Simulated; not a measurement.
# H3O+ (singlet): one geometry, many settings at distance O1–H4 = 0.861 Å

Aim: run H3O+ (singlet) at one geometry under a spread of methods and options, and see what each costs and gives.

The runs use an electronic-structure code, Gaussian basis; the settings change from run to run.

22 further runs of the same task are left out: 2 for a known fault of the program, 11 that didn't finish, 9 set aside as unsound or not needed.

## 1. The geometry

The geometry derives from a PBE0/def2-TZVP stationary point (not a proven minimum). One bond is set to the value named and the two fragments are kept rigid.

4 atoms, charge 1, spin multiplicity 1.

Atoms are counted from 1 here; the program's logs count them from 0.

Bond lengths: O1–H2 0.978 Å, O1–H3 0.978 Å, O1–H4 0.861 Å. Angles: H2–O1–H3 113.0°, H2–O1–H4 113.0°, H3–O1–H4 113.0°.

Geometry (Å):

```xyz
4

O    -0.0028   -0.0053   -0.0402
H     0.9381    0.0090    0.2270
H    -0.4865    0.8042    0.2197
H    -0.4078   -0.7287    0.1922
```

## 2. CASCI(2,5)/6-31G

Contents of in.yaml:

```yaml
crystal:
  periodic: [false, false, false]
  atoms:
    - {symbol: O, position_ang: [-0.002764, -0.005321, -0.040246]}
    - {symbol: H, position_ang: [0.938110, 0.008952, 0.226982]}
    - {symbol: H, position_ang: [-0.486466, 0.804204, 0.219677]}
    - {symbol: H, position_ang: [-0.407769, -0.728692, 0.192188]}
basis:
  gaussian: {orbitals: 6-31G}
total_charge: 1
correlation: {active_space: {window: {electrons: 2, orbitals: 5}, fixed_orbitals: true, states: [{multiplicity: 1, weights: [1, 0.5, 1]}]}}
output: {forces: true}
```

Run with:

```sh
dft run in.yaml --threads 1 --pin off --events-out ev --progress --plain --max-ram 2393MiB
```

Standard output:

```text
Functional definition: HF
  name "HF"
  cite "Fock, Z. Phys. 61, 126 (1930) doi:10.1007/BF01340294"
  parent pbe
  exchange = exact_x
  correlation = 0
280 factors; integrals over basis functions are off by at most 2.2e-8 eV
mean field evaluation 1: about -2070.1578 eV, gradient 5.4e1 eV
mean field evaluation 2: about -2070.1588 eV, gradient 5.4e1 eV
mean field evaluation 4: about -2074.9871 eV, gradient 1.3e0 eV
mean field evaluation 8: about -2074.9942 eV, gradient 2.0e-3 eV
mean field -2074.99415177 eV, -76.2546285960 hartree, gradient 1.8e-6 eV, S^2 0.000000; 0 other end points of the search recorded, 0 dependent functions left out
reference -2074.99415177 eV, -76.2546285960 hartree; 5, 5 occupied and 10, 10 virtual orbitals, 280 factors
state -2075.01367127 eV, -76.2553459244 hartree
state -2061.17848483 eV, -75.7469122006 hartree
state -2058.98529572 eV, -75.6663139874 hartree
the calculation of the forces begins
Total energy: -2065.83528376 eV, -75.9180464048 hartree
Atom 0 at    -0.002764    -0.005321    -0.040246 Å, force     1.151739     2.049858    -1.449117 eV/Å
Atom 1 at     0.938110     0.008952     0.226982 Å, force     4.894530     1.148970     0.349657 eV/Å
Atom 2 at    -0.486466     0.804204     0.219677 Å, force    -1.593338     4.770743     0.316388 eV/Å
Atom 3 at    -0.407769    -0.728692     0.192188 Å, force    -4.452931    -7.969570     0.783071 eV/Å
Dipole moment:    -0.092080    -0.163088     0.202402 e Å
```

It took 0.12 s on 1 thread of Arm Neoverse V1, shared host.

From the report: 17 determinants; active occupations (of the averaged states) 1.40, 0.40, 0.20, 0.00, 0.00.

## 3. CASSCF(2,4)/6-31G*

in.yaml: that of step 2 with these lines changed.

```diff
@@ -8,5 +8,7 @@
 basis:
-  gaussian: {orbitals: 6-31G}
+  gaussian: {orbitals: "6-31G*"}
 total_charge: 1
-correlation: {active_space: {window: {electrons: 2, orbitals: 5}, fixed_orbitals: true, states: [{multiplicity: 1, weights: [1, 0.5, 1]}]}}
+correlation: {active_space: {window: {electrons: 2, orbitals: 4}, states: [{multiplicity: 1, weights: [0.5, 0.5, 0.5, 1]}]}}
+accuracy: high
+scf: {lower_state_search: off}
 output: {forces: true}
```

The command is unchanged.

Standard output:

```text
Functional definition: HF
  name "HF"
  cite "Fock, Z. Phys. 61, 126 (1930) doi:10.1007/BF01340294"
  parent pbe
  exchange = exact_x
  correlation = 0
these checks for a lower state are left out or cut short: stability, starts, cluster_reference, orbital_swaps, neighbouring_geometries, increment
375 factors; integrals over basis functions are off by at most 4.1e-9 eV
mean field evaluation 1: about -2070.7267 eV, gradient 5.5e1 eV
mean field evaluation 2: about -2070.7258 eV, gradient 5.5e1 eV
mean field evaluation 4: about -2075.5370 eV, gradient 1.6e0 eV
mean field evaluation 8: about -2075.5444 eV, gradient 1.2e-4 eV
mean field -2075.54435138 eV, -76.2748480586 hartree, gradient 1.2e-8 eV, S^2 0.000000; 0 other end points of the search recorded, 0 dependent functions left out
reference -2075.54435138 eV, -76.2748480586 hartree; 5, 5 occupied and 16, 16 virtual orbitals, 375 factors
state -2074.47733594 eV, -76.2356359646 hartree
state -2063.11173631 eV, -75.8179578820 hartree
state -2061.12183954 eV, -75.7448305244 hartree
state -2059.89943848 eV, -75.6999081141 hartree
the calculation of the forces begins
Total energy: -2063.70195775 eV, -75.8396481199 hartree
Atom 0 at    -0.002764    -0.005321    -0.040246 Å, force     4.786750     8.549690    -2.728321 eV/Å
Atom 1 at     0.938110     0.008952     0.226982 Å, force     4.336580    -0.094550     0.059803 eV/Å
Atom 2 at    -0.486466     0.804204     0.219677 Å, force    -2.356744     3.641916     0.025481 eV/Å
Atom 3 at    -0.407769    -0.728692     0.192188 Å, force    -6.766586   -12.097056     2.643037 eV/Å
Dipole moment:     0.116629     0.209663     0.080512 e Å
Checks for a lower state left out: stability, starts, cluster_reference, orbital_swaps, neighbouring_geometries, increment
```

It took 0.15 s on 1 thread of Arm Neoverse V1, shared host.

From the report: 16 determinants; active occupations (of the averaged states) 1.20, 0.40, 0.20, 0.20.

## 4. MRCISD+Q(8,5)/def2-mTZVP

Contents of in.yaml:

```yaml
crystal:
  periodic: [false, false, false]
  atoms:
    - {symbol: O, position_ang: [-0.002764, -0.005321, -0.040246]}
    - {symbol: H, position_ang: [0.938110, 0.008952, 0.226982]}
    - {symbol: H, position_ang: [-0.486466, 0.804204, 0.219677]}
    - {symbol: H, position_ang: [-0.407769, -0.728692, 0.192188]}
basis:
  gaussian: {orbitals: def2-mTZVP}
total_charge: 1
correlation: {method: fic_mrcisd_q, electrons: valence, active_space: {window: {electrons: 8, orbitals: 5}}}
```

Launched as before.

Standard output:

```text
Functional definition: HF
  name "HF"
  cite "Fock, Z. Phys. 61, 126 (1930) doi:10.1007/BF01340294"
  parent pbe
  exchange = exact_x
  correlation = 0
321 factors; integrals over basis functions are off by at most 9.2e-4 eV
mean field evaluation 1: about -2071.1200 eV, gradient 6.3e1 eV
mean field evaluation 2: about -2071.1203 eV, gradient 6.3e1 eV
mean field evaluation 4: about -2076.6537 eV, gradient 1.7e0 eV
mean field evaluation 8: about -2076.6643 eV, gradient 4.8e-2 eV
mean field -2076.66433615 eV, -76.3160067399 hartree, gradient 3.9e-6 eV, S^2 0.000000; 0 other end points of the search recorded, 0 dependent functions left out
reference -2076.66433615 eV, -76.3160067399 hartree; 5, 5 occupied and 28, 28 virtual orbitals, 321 factors
state -2077.19670008 eV, -76.3355707533 hartree
contracted CI cycle   1: correlation 0.00000000 eV, 0.0000000000 hartree, residual 2.60e1 eV
contracted CI cycle   2: correlation -4.73759463 eV, -0.1741033914 hartree, residual 5.35e0 eV
contracted CI cycle   3: correlation -4.95850305 eV, -0.1822216261 hartree, residual 1.37e0 eV
contracted CI cycle   4: correlation -4.97711394 eV, -0.1829055635 hartree, residual 3.74e-1 eV
contracted CI cycle   5: correlation -4.97831873 eV, -0.1829498388 hartree, residual 8.51e-2 eV
contracted CI cycle   6: correlation -4.97838591 eV, -0.1829523076 hartree, residual 1.81e-2 eV
contracted CI cycle   7: correlation -4.97838906 eV, -0.1829524234 hartree, residual 4.23e-3 eV
contracted CI cycle   8: correlation -4.97838924 eV, -0.1829524302 hartree, residual 1.05e-3 eV
state -2077.19670008 eV, -76.3355707533 hartree; corrected -2082.39628381 eV, -76.5266519313 hartree
Total energy: -2082.39628381 eV, -76.5266519313 hartree
```

Wall time 0.51 s (1 thread of Arm Neoverse V1, shared host).

From the report: 25 determinants; active occupations 2.00, 2.00, 2.00, 1.98, 0.02.

## 5. BCCD on UHF/def2-SVP

in.yaml: that of step 4 with these lines changed.

```diff
@@ -8,4 +8,6 @@
 basis:
-  gaussian: {orbitals: def2-mTZVP}
+  gaussian: {orbitals: def2-SVP}
 total_charge: 1
-correlation: {method: fic_mrcisd_q, electrons: valence, active_space: {window: {electrons: 8, orbitals: 5}}}
+magnetization: {spin_polarized: true, initial_magnetization: 0}
+correlation: {method: bccd, electrons: outside_noble_gas}
+output: {forces: true}
```

Launched as before.

Standard output:

```text
Functional definition: HF
  name "HF"
  cite "Fock, Z. Phys. 61, 126 (1930) doi:10.1007/BF01340294"
  parent pbe
  exchange = exact_x
  correlation = 0
283 factors; integrals over basis functions are off by at most 1.2e-3 eV
mean field evaluation 1: about -2069.4173 eV, gradient 3.9e1 eV
mean field evaluation 2: about -2069.4157 eV, gradient 3.9e1 eV
mean field evaluation 4: about -2074.3935 eV, gradient 1.2e0 eV
mean field evaluation 8: about -2074.4024 eV, gradient 1.9e-4 eV
mean field evaluation 16: about -2074.4024 eV, gradient 2.7e-6 eV
mean field -2074.40243810 eV, -76.2328835196 hartree, gradient 2.7e-6 eV, S^2 0.000000; 0 other end points of the search recorded, 0 dependent functions left out
1 core orbitals not correlated: weight in the atoms' cores, before any rotation towards them, 1.000 or more for the frozen orbitals, at most 0.000 for the correlated occupied ones
reference -2074.40243810 eV, -76.2328835196 hartree; 4, 4 occupied and 24, 24 virtual orbitals, 283 factors
second order -5.41354295 eV of doubles, -0.00000000 eV of singles
cycle   1  -5.61469117 eV  change   -2.0e-1 eV  update   3.1e-2
cycle   2  -5.70785408 eV  change   -9.3e-2 eV  update   9.1e-3
cycle   3  -5.72096722 eV  change   -1.3e-2 eV  update   2.8e-3
cycle   4  -5.72095057 eV  change    1.7e-5 eV  update   6.6e-4
cycle   5  -5.72095116 eV  change   -5.8e-7 eV  update   1.6e-4
cycle   6  -5.72095958 eV  change   -8.4e-6 eV  update   4.3e-5
cycle   7  -5.72096402 eV  change   -4.4e-6 eV  update   1.3e-5
cycle   8  -5.72096059 eV  change    3.4e-6 eV  update   3.9e-6
the calculation of the forces begins
Total energy: -2080.12339868 eV, -76.4431249433 hartree
Atom 0 at    -0.002764    -0.005321    -0.040246 Å, force     4.111687     7.342977    -2.449429 eV/Å
Atom 1 at     0.938110     0.008952     0.226982 Å, force     0.110470     0.039308     0.031126 eV/Å
Atom 2 at    -0.486466     0.804204     0.219677 Å, force    -0.024759     0.114797     0.030433 eV/Å
Atom 3 at    -0.407769    -0.728692     0.192188 Å, force    -4.197399    -7.497082     2.387869 eV/Å
Dipole moment:     0.026940     0.051001     0.298518 e Å
```

Run time: 0.75 s. Hardware: 1 thread of Arm Neoverse V1, shared host.

From the report: ⟨S²⟩ of the determinant 0.000 (pure singlet: 0.00); correlation -5.7210 eV; largest double amplitude 0.04.

## 6. MRCISD+Q(relaxed)(10,6)/6-31G

Contents of in.yaml:

```yaml
crystal:
  periodic: [false, false, false]
  atoms:
    - {symbol: O, position_ang: [-0.002764, -0.005321, -0.040246]}
    - {symbol: H, position_ang: [0.938110, 0.008952, 0.226982]}
    - {symbol: H, position_ang: [-0.486466, 0.804204, 0.219677]}
    - {symbol: H, position_ang: [-0.407769, -0.728692, 0.192188]}
basis:
  gaussian: {orbitals: 6-31G}
total_charge: 1
correlation: {method: fic_mrcisd_q_relaxed, electrons: all, active_space: {window: {electrons: 10, orbitals: 6}, states: [{multiplicity: 1, weights: [1, 0.5]}, {multiplicity: 3, weights: [1]}]}}
```

Launched as before.

Standard output:

```text
Functional definition: HF
  name "HF"
  cite "Fock, Z. Phys. 61, 126 (1930) doi:10.1007/BF01340294"
  parent pbe
  exchange = exact_x
  correlation = 0
280 factors; integrals over basis functions are off by at most 2.2e-8 eV
mean field evaluation 1: about -2070.1578 eV, gradient 5.4e1 eV
mean field evaluation 2: about -2070.1588 eV, gradient 5.4e1 eV
mean field evaluation 4: about -2074.9871 eV, gradient 1.3e0 eV
mean field evaluation 8: about -2074.9942 eV, gradient 2.0e-3 eV
mean field -2074.99415177 eV, -76.2546285960 hartree, gradient 1.8e-6 eV, S^2 0.000000; 0 other end points of the search recorded, 0 dependent functions left out
reference -2074.99415177 eV, -76.2546285960 hartree; 5, 5 occupied and 10, 10 virtual orbitals, 280 factors
state -2074.61864801 eV, -76.2408290873 hartree
state -2062.69196641 eV, -75.8025316227 hartree
contracted CI cycle   1: correlation 0.00000000 eV, 0.0000000000 hartree, residual 1.99e1 eV
contracted CI cycle   2: correlation -3.59098940 eV, -0.1319664264 hartree, residual 4.45e0 eV
contracted CI cycle   3: correlation -3.82614646 eV, -0.1406082890 hartree, residual 1.24e0 eV
contracted CI cycle   4: correlation -3.84594407 eV, -0.1413358378 hartree, residual 4.51e-1 eV
contracted CI cycle   5: correlation -3.84833005 eV, -0.1414235207 hartree, residual 1.35e-1 eV
contracted CI cycle   6: correlation -3.84849166 eV, -0.1414294601 hartree, residual 3.66e-2 eV
contracted CI cycle   7: correlation -3.84850430 eV, -0.1414299244 hartree, residual 9.90e-3 eV
contracted CI cycle   8: correlation -3.84850512 eV, -0.1414299544 hartree, residual 2.74e-3 eV
contracted CI cycle   9: correlation -3.84850518 eV, -0.1414299568 hartree, residual 6.45e-4 eV
state -2074.61864801 eV, -76.2408290873 hartree; corrected -2078.64676038 eV, -76.3888594867 hartree
contracted CI cycle   1: correlation -0.00000000 eV, -0.0000000000 hartree, residual 1.81e1 eV
contracted CI cycle   2: correlation -3.13518885 eV, -0.1152160652 hartree, residual 3.47e0 eV
contracted CI cycle   3: correlation -3.33148705 eV, -0.1224298910 hartree, residual 1.56e0 eV
contracted CI cycle   4: correlation -3.32332921 eV, -0.1221300959 hartree, residual 1.23e0 eV
contracted CI cycle   5: correlation -3.32770836 eV, -0.1222910266 hartree, residual 7.47e-1 eV
contracted CI cycle   6: correlation -3.33098517 eV, -0.1224114473 hartree, residual 1.23e-1 eV
contracted CI cycle   7: correlation -3.33119547 eV, -0.1224191755 hartree, residual 5.71e-2 eV
contracted CI cycle   8: correlation -3.33125244 eV, -0.1224212693 hartree, residual 2.64e-2 eV
contracted CI cycle   9: correlation -3.33126289 eV, -0.1224216531 hartree, residual 1.41e-2 eV
contracted CI cycle  10: correlation -3.33126420 eV, -0.1224217014 hartree, residual 5.40e-3 eV
contracted CI cycle  11: correlation -3.33126355 eV, -0.1224216774 hartree, residual 2.71e-2 eV
contracted CI cycle  12: correlation -3.33126453 eV, -0.1224217135 hartree, residual 1.43e-3 eV
contracted CI cycle  13: correlation -3.33126455 eV, -0.1224217142 hartree, residual 5.27e-4 eV
contracted CI cycle  14: correlation -3.33126455 eV, -0.1224217144 hartree, residual 1.64e-4 eV
state -2062.69196641 eV, -75.8025316227 hartree; corrected -2066.17551396 eV, -75.9305496339 hartree
state -2063.61424654 eV, -75.8364247925 hartree
contracted CI cycle   1: correlation 0.00000000 eV, 0.0000000000 hartree, residual 1.80e1 eV
contracted CI cycle   2: correlation -3.05574598 eV, -0.1122965934 hartree, residual 3.20e0 eV
contracted CI cycle   3: correlation -3.21398884 eV, -0.1181119113 hartree, residual 9.47e-1 eV
contracted CI cycle   4: correlation -3.22726236 eV, -0.1185997040 hartree, residual 2.71e-1 eV
contracted CI cycle   5: correlation -3.22823351 eV, -0.1186353935 hartree, residual 1.04e-1 eV
contracted CI cycle   6: correlation -3.22839710 eV, -0.1186414052 hartree, residual 3.63e-2 eV
contracted CI cycle   7: correlation -3.22841914 eV, -0.1186422152 hartree, residual 1.87e-2 eV
contracted CI cycle   8: correlation -3.22842378 eV, -0.1186423854 hartree, residual 5.69e-3 eV
contracted CI cycle   9: correlation -3.22842419 eV, -0.1186424006 hartree, residual 1.48e-3 eV
contracted CI cycle  10: correlation -3.22842421 eV, -0.1186424015 hartree, residual 3.66e-4 eV
state -2063.61424654 eV, -75.8364247925 hartree; corrected -2066.97632816 eV, -75.9599790128 hartree
Total energy: -2071.48433821 eV, -76.1256453266 hartree
```

Run time: 0.72 s. Hardware: 1 thread of Arm Neoverse V1, shared host.

From the report: 26 determinants; active occupations (of the averaged states) 2.00, 2.00, 2.00, 2.00, 1.40, 0.60.

## 7. FCI/6-31G

Contents of in.yaml:

```yaml
crystal:
  periodic: [false, false, false]
  atoms:
    - {symbol: O, position_ang: [-0.002764, -0.005321, -0.040246]}
    - {symbol: H, position_ang: [0.938110, 0.008952, 0.226982]}
    - {symbol: H, position_ang: [-0.486466, 0.804204, 0.219677]}
    - {symbol: H, position_ang: [-0.407769, -0.728692, 0.192188]}
basis:
  gaussian: {orbitals: 6-31G, fitting: {mean_field: def2-universal-jkfit}}
total_charge: 1
correlation: {method: fci, electrons: outside_noble_gas}
scf: {lower_state_search: full}
output: {forces: true}
```

Same command.

Standard output:

```text
Functional definition: HF
  name "HF"
  cite "Fock, Z. Phys. 61, 126 (1930) doi:10.1007/BF01340294"
  parent pbe
  exchange = exact_x
  correlation = 0
131 factors; integrals over basis functions are off by at most 2.3e-2 eV
mean field evaluation 1: about -2070.1422 eV, gradient 5.4e1 eV
mean field evaluation 2: about -2073.6223 eV, gradient 3.0e1 eV
mean field evaluation 4: about -2074.9941 eV, gradient 1.5e-1 eV
mean field -2074.99414569 eV, -76.2546283726 hartree, gradient 4.7e-7 eV, S^2 0.000000; 0 other end points of the search recorded, 0 dependent functions left out
1 core orbitals not correlated: weight in the atoms' cores, before any rotation towards them, 1.000 or more for the frozen orbitals, at most 0.000 for the correlated occupied ones
reference -2074.99414569 eV, -76.2546283726 hartree; 4, 4 occupied and 10, 10 virtual orbitals, 131 factors
state -2078.63978587 eV, -76.3886031782 hartree
the calculation of the forces begins
mean field evaluation 8: about -2074.9941 eV, gradient 4.7e-7 eV
Total energy: -2078.63978587 eV, -76.3886031782 hartree
Atom 0 at    -0.002764    -0.005321    -0.040246 Å, force     3.993286     7.144835    -0.930024 eV/Å
Atom 1 at     0.938110     0.008952     0.226982 Å, force     0.696907     0.105234    -0.422319 eV/Å
Atom 2 at    -0.486466     0.804204     0.219677 Å, force    -0.272853     0.646591    -0.427292 eV/Å
Atom 3 at    -0.407769    -0.728692     0.192188 Å, force    -4.417340    -7.896661     1.779634 eV/Å
Dipole moment:     0.023805     0.046182     0.385236 e Å
```

It took 1.8 s on 1 thread of Arm Neoverse V1, shared host.

From the report: 501,761 determinants, symmetry A'.

## 8. All runs side by side

Where basis and cores are those of an earlier FCI/6-31G run (-2078.6400 eV), and the state is the same kind, the miss against it is given.

| level | correlated | functions | energy (eV) | from FCI (meV) | time |
| --- | --- | --- | --- | --- | --- |
| CASCI(2,5)/6-31G (mean of several states) |  | 15 | -2065.8353 |  | 0.12 s |
| CASSCF(2,4)/6-31G* (mean of several states) |  | 21 | -2063.7020 |  | 0.15 s |
| MRCISD+Q(8,5)/def2-mTZVP | valence | 33 | -2082.3963 |  | 0.51 s |
| BCCD on UHF/def2-SVP | outside noble gas | 29 | -2080.1234 |  | 0.75 s |
| MRCISD+Q(relaxed)(10,6)/6-31G (mean of several states) | all | 15 | -2071.4843 |  | 0.72 s |
| FCI/6-31G | outside noble gas | 15 | -2078.6398 | 0.2 | 1.8 s |

## 9. What came out

| quantity | value |
| --- | --- |
| runs | 6 |
| quickest | CASCI(2,5)/6-31G (mean of several states), 0.12 s |
| slowest | FCI/6-31G, 1.8 s |

**Reading.** Total energies in different bases, with other cores or another treatment of relativity can't be set against each other. FCI/6-31G took 15 times as long as CASCI(2,5)/6-31G (mean of several states); the jobs differ in more than the method.
